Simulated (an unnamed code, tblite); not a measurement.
# The cluster Cu₂S₂: which spin state is lowest

Is the singlet the ground state of the cluster Cu₂S₂? Other spin states are computed and compared level by level.

Method: as each input shows; program: unnamed code, Gaussian basis.

Levels to be run: triplet, relaxed (GFN1-xTB, GFN2-xTB, PBE0-D4/def2-TZVP, PBE-D4/def2-TZVP, r2SCAN-D4/def2-TZVP, r2SCANh-D4/def2-TZVP, CAM-B3LYP-D4/def2-TZVP, PBE+10HF/def2-SVP, PBE+15HF/def2-SVP, PBE+40HF/def2-SVP, HF/STO-3G); quintet, relaxed (GFN1-xTB, GFN2-xTB, PBE0-D4/def2-TZVP, PBE-D4/def2-TZVP, r2SCAN-D4/def2-TZVP, r2SCANh-D4/def2-TZVP, CAM-B3LYP-D4/def2-TZVP, PBE+10HF/def2-SVP, PBE+15HF/def2-SVP, PBE+40HF/def2-SVP, HF/STO-3G); broken-symmetry singlet, at the geometry of the singlet (PBE0-D4/def2-TZVP, PBE-D4/def2-TZVP, r2SCAN-D4/def2-TZVP); the singlet's energies come from earlier runs.

3 further runs of the same task are left out: 3 set aside as unsound or not needed.

## Step 1: The geometry

The singlet was relaxed beforehand with r2SCAN-D4/def2-SVP. At that level it is the lowest of the isomers that a small search found.

4 atoms, charge 0, spin multiplicity 1.

Atoms are counted from 1 here; the program's logs count them from 0.

Bond lengths: Cu1–S3 2.137 Å, Cu1–S4 2.137 Å, Cu2–S3 2.137 Å, Cu2–S4 2.137 Å. Angles: S3–Cu1–S4 104.4°, S3–Cu2–S4 104.4°, Cu1–S3–Cu2 72.6°, Cu1–S4–Cu2 72.6°.

No spin-orbit coupling is included.

## Step 2: Relaxing the triplet

in.yaml

```yaml
crystal:
  periodic: [false, false, false]
  atoms:
    - {symbol: Cu, position_ang: [0.712495, -1.048308, -0.153367]}
    - {symbol: Cu, position_ang: [-0.762749, 0.915331, 0.458825]}
    - {symbol: S, position_ang: [-1.323672, -0.764813, -0.736525]}
    - {symbol: S, position_ang: [1.373916, 0.897801, 0.431057]}
basis:
  gaussian: {orbitals: def2-SVP}
magnetization: {spin_polarized: true, initial_magnetization: 2}
hamiltonian: {xc: r2scan, dispersion: d4}
scf: {lower_state_search: "off"}
output: {orbitals: {seedname: orbitals}}
relax: {f_tol: 0.02, max_steps: 100}
```

On the command line:

```sh
> dft run in.yaml --threads 4 --pin off --events-out ev --progress --plain --max-ram 4787MiB
```

What it wrote, cut to the lines that bear on the results:

```text
Functional definition: r2SCAN
  name "r2SCAN"
  cite "Furness, Kaplan, Ning, Perdew & Sun, J. Phys. Chem. Lett. 11, 8208 (2020) doi:10.1021/acs.jpclett.0c02405"
  cite "Furness, Kaplan, Ning, Perdew & Sun, J. Phys. Chem. Lett. 11, 9248 (2020) doi:10.1021/acs.jpclett.0c03077"
  parent r2scan
[...]
1178 factors; their error is unknown
[...]
mean field -110932.68608501 eV, -4076.7010207490 hartree, gradient 6.6e-7 eV, S^2 2.009078; 0 other end points of the search recorded, 0 dependent functions left out
[...]
reference -110932.68612370 eV, -4076.7010221706 hartree; 46, 44 occupied and 52, 54 virtual orbitals, 1178 factors
[...]
relax step   5: F+E_penalty+E_count = -110932.96949522 eV  Δ(F+E_penalty+E_count) = -3.837e-4 eV  max|allowed force component| = 1.994e-3 eV/Å  Δτ_max = 0.0042 Å  (31 SCF iters, accepted)
Total energy: -110932.96953347 eV, -4076.7114372874 hartree
Atom 0 at     0.706289    -0.940094    -0.293135 Å, force     0.001443    -0.001994    -0.000498 eV/Å
Atom 1 at    -0.706281     0.940134     0.293054 Å, force    -0.001479     0.001899     0.000716 eV/Å
Atom 2 at    -1.435898    -0.885004    -0.621454 Å, force     0.001706     0.001087     0.000621 eV/Å
Atom 3 at     1.435880     0.884976     0.621525 Å, force    -0.001670    -0.000992    -0.000839 eV/Å
Dipole moment:     0.000009     0.000023    -0.000054 e Å
Checks for a lower state left out: stability, starts, cluster_reference, orbital_swaps, neighbouring_geometries, increment
```

Run time: 18 s. Hardware: 4 threads of Arm Neoverse V1, shared host.

Step by step:

| step | energy from step 1 (eV) | largest force component (eV/Å) |
| --- | --- | --- |
| 1 | 0.0000 | 0.8644 |
| 2 | -0.1976 | 0.2604 |
| 3 | -0.2415 | 0.1958 |
| 4 | -0.2457 | 0.0602 |
| 5 | -0.2461 | 0.0020 |

Distances of close pairs at the start and the end, largest changes first:

| bond | before (Å) | after (Å) | change (Å) |
| --- | --- | --- | --- |
| Cu1–Cu2 | 2.531 | 2.424 | -0.108 |
| Cu1–S4 | 2.137 | 2.168 | +0.031 |
| Cu2–S3 | 2.137 | 2.168 | +0.031 |
| Cu2–S4 | 2.137 | 2.168 | +0.031 |
| Cu1–S3 | 2.137 | 2.168 | +0.031 |

## Step 3: Triplet, first pass, PBE-D4/def2-SVP

start.molden holds the orbitals of an earlier run on this state, given as this run's starting guess.

in.yaml

```yaml
crystal:
  periodic: [false, false, false]
  atoms:
    - {symbol: Cu, position_ang: [0.706289, -0.940094, -0.293135]}
    - {symbol: Cu, position_ang: [-0.706281, 0.940134, 0.293054]}
    - {symbol: S, position_ang: [-1.435898, -0.885004, -0.621454]}
    - {symbol: S, position_ang: [1.435880, 0.884976, 0.621525]}
basis:
  gaussian: {orbitals: def2-SVP, initial_orbitals: start.molden}
magnetization: {spin_polarized: true, initial_magnetization: 2}
hamiltonian: {xc: pbe, dispersion: d4}
output: {orbitals: {seedname: orbitals}}
```

Launched as before.

What it wrote, cut to the lines that bear on the results:

```text
Functional definition: PBE
  name "PBE"
  cite "Perdew, Burke & Ernzerhof, Phys. Rev. Lett. 77, 3865 (1996) doi:10.1103/PhysRevLett.77.3865"
  parent pbe
[...]
1178 factors; their error is unknown
[...]
mean field -110912.08340116 eV, -4075.9438860824 hartree, gradient 1.6e-5 eV, S^2 2.004361; 9 other end points of the search recorded, 0 dependent functions left out
reference -110912.08345976 eV, -4075.9438882360 hartree; 46, 44 occupied and 52, 54 virtual orbitals, 1178 factors
Total energy: -110912.27694030 eV, -4075.9509985144 hartree
```

Run time: 19 s. Hardware: 4 threads of Arm Neoverse V1, shared host.

Report: HOMO -5.22 eV, LUMO -4.80 eV (over both spins); ⟨S²⟩ 2.004 (pure: 2.00); the next solution that the search met lies 0.855 eV higher.

## Step 4: Triplet, GFN1-xTB

Tight binding, by tblite at 300 K electronic temperature and without a spin-polarisation term:

```python
tblite.interface.Calculator('GFN1-xTB', numbers, positions, charge=0, uhf=2).singlepoint()
```

Energy -445.9948 eV.

## Step 5: Triplet, GFN2-xTB

Tight binding, by tblite at 300 K electronic temperature and without a spin-polarisation term:

```python
tblite.interface.Calculator('GFN2-xTB', numbers, positions, charge=0, uhf=2).singlepoint()
```

Energy -387.7438 eV.

## Step 6: Triplet, PBE0-D4/def2-TZVP

in.yaml: that of step 3 with these lines changed.

```diff
@@ -8,5 +8,6 @@
 basis:
-  gaussian: {orbitals: def2-SVP, initial_orbitals: start.molden}
+  gaussian: {orbitals: def2-TZVP, initial_orbitals: start.molden}
 magnetization: {spin_polarized: true, initial_magnetization: 2}
-hamiltonian: {xc: pbe, dispersion: d4}
+hamiltonian: {xc: pbe0, dispersion: d4}
+scf: {omitted_lower_state_checks: [starts]}
 output: {orbitals: {seedname: orbitals}}
```

Same command.

What it wrote, cut to the lines that bear on the results:

```text
Functional definition: PBE0
  name "PBE0"
  cite "Adamo & Barone, J. Chem. Phys. 110, 6158 (1999) doi:10.1063/1.478522"
  cite "Perdew, Burke & Ernzerhof, Phys. Rev. Lett. 77, 3865 (1996) doi:10.1103/PhysRevLett.77.3865"
  parent pbe
[...]
1376 factors; integrals over basis functions are off by at most 7.3e-4 eV
[...]
mean field -110934.01377328 eV, -4076.7498123930 hartree, gradient 2.5e-6 eV, S^2 2.018264; 0 other end points of the search recorded, 0 dependent functions left out
reference -110934.01380486 eV, -4076.7498135532 hartree; 46, 44 occupied and 118, 120 virtual orbitals, 1376 factors
Total energy: -110934.17742337 eV, -4076.7558264228 hartree
Checks for a lower state left out: starts
```

Wall time 8 s (4 threads of Arm Neoverse V1, shared host); peak memory 0.65 GiB.

From the report: HOMO -6.68 eV, LUMO -4.48 eV (over both spins); ⟨S²⟩ 2.018 (pure: 2.00).

## Step 7: Triplet, PBE-D4/def2-TZVP

in.yaml: that of step 6 with these lines changed.

```diff
@@ -10,3 +10,3 @@
 magnetization: {spin_polarized: true, initial_magnetization: 2}
-hamiltonian: {xc: pbe0, dispersion: d4}
+hamiltonian: {xc: pbe, dispersion: d4}
 scf: {omitted_lower_state_checks: [starts]}
```

The command is unchanged.

What it wrote, cut to the lines that bear on the results:

```text
Functional definition: PBE
  name "PBE"
  cite "Perdew, Burke & Ernzerhof, Phys. Rev. Lett. 77, 3865 (1996) doi:10.1103/PhysRevLett.77.3865"
  parent pbe
[...]
1428 factors; their error is unknown
[...]
mean field -110933.26558801 eV, -4076.7223170912 hartree, gradient 6.1e-5 eV, S^2 2.005697; 0 other end points of the search recorded, 0 dependent functions left out
reference -110933.26563014 eV, -4076.7223186396 hartree; 46, 44 occupied and 118, 120 virtual orbitals, 1428 factors
Total energy: -110933.45911067 eV, -4076.7294289180 hartree
Checks for a lower state left out: starts
```

It took 3.7 s on 4 threads of Arm Neoverse V1, shared host.

HOMO -5.57 eV, LUMO -5.13 eV (over both spins); ⟨S²⟩ 2.006 (pure: 2.00).

## Step 8: Triplet, r2SCAN-D4/def2-TZVP

in.yaml: that of step 7 with these lines changed.

```diff
@@ -10,3 +10,3 @@
 magnetization: {spin_polarized: true, initial_magnetization: 2}
-hamiltonian: {xc: pbe, dispersion: d4}
+hamiltonian: {xc: r2scan, dispersion: d4}
 scf: {omitted_lower_state_checks: [starts]}
```

The command is unchanged.

What it wrote, cut to the lines that bear on the results:

```text
Functional definition: r2SCAN
  name "r2SCAN"
  cite "Furness, Kaplan, Ning, Perdew & Sun, J. Phys. Chem. Lett. 11, 8208 (2020) doi:10.1021/acs.jpclett.0c02405"
  cite "Furness, Kaplan, Ning, Perdew & Sun, J. Phys. Chem. Lett. 11, 9248 (2020) doi:10.1021/acs.jpclett.0c03077"
  parent r2scan
[...]
1428 factors; their error is unknown
[...]
mean field -110953.51568477 eV, -4077.4664944213 hartree, gradient 1.2e-5 eV, S^2 2.011786; 0 other end points of the search recorded, 0 dependent functions left out
reference -110953.51570244 eV, -4077.4664950706 hartree; 46, 44 occupied and 118, 120 virtual orbitals, 1428 factors
Total energy: -110953.55272048 eV, -4077.4678554585 hartree
Checks for a lower state left out: starts
```

It took 12 s on 4 threads of Arm Neoverse V1, shared host.

Report: HOMO -5.79 eV, LUMO -5.09 eV (over both spins); ⟨S²⟩ 2.012 (pure: 2.00).

## Step 9: Triplet, r2SCANh-D4/def2-TZVP

in.yaml: that of step 8 with these lines changed.

```diff
@@ -10,3 +10,3 @@
 magnetization: {spin_polarized: true, initial_magnetization: 2}
-hamiltonian: {xc: r2scan, dispersion: d4}
+hamiltonian: {xc: {name: r2SCANh}, dispersion: d4}
 scf: {omitted_lower_state_checks: [starts]}
```

Launched as before.

What it wrote, cut to the lines that bear on the results:

```text
Functional definition: r2SCANh
  name "r2SCANh"
  cite "Bursch, Neugebauer, Ehlert & Grimme, J. Chem. Phys. 156, 134105 (2022) doi:10.1063/5.0086040"
  cite "Furness, Kaplan, Ning, Perdew & Sun, J. Phys. Chem. Lett. 11, 8208 (2020) doi:10.1021/acs.jpclett.0c02405"
  cite "Furness, Kaplan, Ning, Perdew & Sun, J. Phys. Chem. Lett. 11, 9248 (2020) doi:10.1021/acs.jpclett.0c03077"
  parent r2scan
[...]
1376 factors; integrals over basis functions are off by at most 7.3e-4 eV
[...]
mean field -110951.91506442 eV, -4077.4076727082 hartree, gradient 2.4e-5 eV, S^2 2.016757; 0 other end points of the search recorded, 0 dependent functions left out
reference -110951.91508041 eV, -4077.4076732959 hartree; 46, 44 occupied and 118, 120 virtual orbitals, 1376 factors
Total energy: -110951.95720110 eV, -4077.4092212027 hartree
Checks for a lower state left out: starts
```

Wall time 12 s (4 threads of Arm Neoverse V1, shared host); peak memory 0.72 GiB.

HOMO -6.29 eV, LUMO -4.83 eV (over both spins); ⟨S²⟩ 2.017 (pure: 2.00).

## Step 10: Triplet, CAM-B3LYP-D4/def2-TZVP

in.yaml: that of step 9 with these lines changed.

```diff
@@ -10,3 +10,3 @@
 magnetization: {spin_polarized: true, initial_magnetization: 2}
-hamiltonian: {xc: {name: r2SCANh}, dispersion: d4}
+hamiltonian: {xc: {name: CAM-B3LYP}, dispersion: d4}
 scf: {omitted_lower_state_checks: [starts]}
```

Same command.

What it wrote, cut to the lines that bear on the results:

```text
Functional definition: CAM-B3LYP
  name "CAM-B3LYP"
  cite "Yanai, Tew & Handy, Chem. Phys. Lett. 393, 51 (2004) doi:10.1016/j.cplett.2004.06.011"
  cite "Iikura, Tsuneda, Yanai & Hirao, J. Chem. Phys. 115, 3540 (2001) doi:10.1063/1.1383587"
  cite "Becke, Phys. Rev. A 38, 3098 (1988) doi:10.1103/PhysRevA.38.3098"
  cite "Lee, Yang & Parr, Phys. Rev. B 37, 785 (1988) doi:10.1103/PhysRevB.37.785"
[...]
1376 factors; integrals over basis functions are off by at most 7.3e-4 eV
263 factors; integrals over basis functions are off by at most 1.4e-5 eV
[...]
mean field -110960.69742497 eV, -4077.7304185055 hartree, gradient 5.9e-6 eV, S^2 2.025211; 0 other end points of the search recorded, 0 dependent functions left out
reference -110960.69753726 eV, -4077.7304226321 hartree; 46, 44 occupied and 118, 120 virtual orbitals, 1376 factors
Total energy: -110960.87021660 eV, -4077.7367684811 hartree
Checks for a lower state left out: starts
```

Wall time 21 s (4 threads of Arm Neoverse V1, shared host); peak memory 0.85 GiB.

HOMO -7.63 eV, LUMO -3.58 eV (over both spins); ⟨S²⟩ 2.025 (pure: 2.00).

## Step 11: Triplet, PBE+10HF/def2-SVP

in.yaml: that of step 10 with these lines changed.

```diff
@@ -8,5 +8,5 @@
 basis:
-  gaussian: {orbitals: def2-TZVP, initial_orbitals: start.molden}
+  gaussian: {orbitals: def2-SVP, initial_orbitals: start.molden}
 magnetization: {spin_polarized: true, initial_magnetization: 2}
-hamiltonian: {xc: {name: CAM-B3LYP}, dispersion: d4}
+hamiltonian: {xc: {text: "exchange = 0.90*pbe_x + 0.10*exact_x\ncorrelation = pbe_c"}}
 scf: {omitted_lower_state_checks: [starts]}
```

Same command.

What it wrote, cut to the lines that bear on the results:

```text
Functional definition: unnamed
[...]
1012 factors; integrals over basis functions are off by at most 1.0e-3 eV
[...]
mean field -110912.56810429 eV, -4075.9616985937 hartree, gradient 1.3e-5 eV, S^2 2.007580; 0 other end points of the search recorded, 0 dependent functions left out
reference -110912.56815833 eV, -4075.9617005796 hartree; 46, 44 occupied and 52, 54 virtual orbitals, 1012 factors
Total energy: -110912.56815833 eV, -4075.9617005796 hartree
Checks for a lower state left out: starts
```

Run time: 3.3 s. Hardware: 4 threads of Arm Neoverse V1, shared host.

HOMO -5.77 eV, LUMO -4.56 eV (over both spins); ⟨S²⟩ 2.008 (pure: 2.00).

## Step 12: Triplet, PBE+15HF/def2-SVP

in.yaml: that of step 11 with these lines changed.

```diff
@@ -10,3 +10,3 @@
 magnetization: {spin_polarized: true, initial_magnetization: 2}
-hamiltonian: {xc: {text: "exchange = 0.90*pbe_x + 0.10*exact_x\ncorrelation = pbe_c"}}
+hamiltonian: {xc: {text: "exchange = 0.85*pbe_x + 0.15*exact_x\ncorrelation = pbe_c"}}
 scf: {omitted_lower_state_checks: [starts]}
```

Launched as before.

What it wrote, cut to the lines that bear on the results:

```text
Functional definition: unnamed
[...]
1012 factors; integrals over basis functions are off by at most 1.0e-3 eV
[...]
mean field -110912.83360821 eV, -4075.9714556829 hartree, gradient 2.1e-5 eV, S^2 2.009538; 0 other end points of the search recorded, 0 dependent functions left out
reference -110912.83365987 eV, -4075.9714575814 hartree; 46, 44 occupied and 52, 54 virtual orbitals, 1012 factors
Total energy: -110912.83365987 eV, -4075.9714575814 hartree
Checks for a lower state left out: starts
```

Run time: 3.3 s. Hardware: 4 threads of Arm Neoverse V1, shared host.

HOMO -6.04 eV, LUMO -4.45 eV (over both spins); ⟨S²⟩ 2.010 (pure: 2.00).

## Step 13: Triplet, PBE+40HF/def2-SVP

in.yaml: that of step 12 with these lines changed.

```diff
@@ -10,3 +10,3 @@
 magnetization: {spin_polarized: true, initial_magnetization: 2}
-hamiltonian: {xc: {text: "exchange = 0.85*pbe_x + 0.15*exact_x\ncorrelation = pbe_c"}}
+hamiltonian: {xc: {text: "exchange = 0.60*pbe_x + 0.40*exact_x\ncorrelation = pbe_c"}}
 scf: {omitted_lower_state_checks: [starts]}
```

Same command.

What it wrote, cut to the lines that bear on the results:

```text
Functional definition: unnamed
[...]
1012 factors; integrals over basis functions are off by at most 1.0e-3 eV
[...]
mean field -110914.37876828 eV, -4076.0282392680 hartree, gradient 3.7e-6 eV, S^2 2.022428; 0 other end points of the search recorded, 0 dependent functions left out
reference -110914.37880684 eV, -4076.0282406851 hartree; 46, 44 occupied and 52, 54 virtual orbitals, 1012 factors
Total energy: -110914.37880684 eV, -4076.0282406851 hartree
Checks for a lower state left out: starts
```

Wall time 6.5 s (4 threads of Arm Neoverse V1, shared host).

HOMO -6.76 eV, LUMO -3.86 eV (over both spins); ⟨S²⟩ 2.022 (pure: 2.00).

(Part 1 of 3 ends here.)
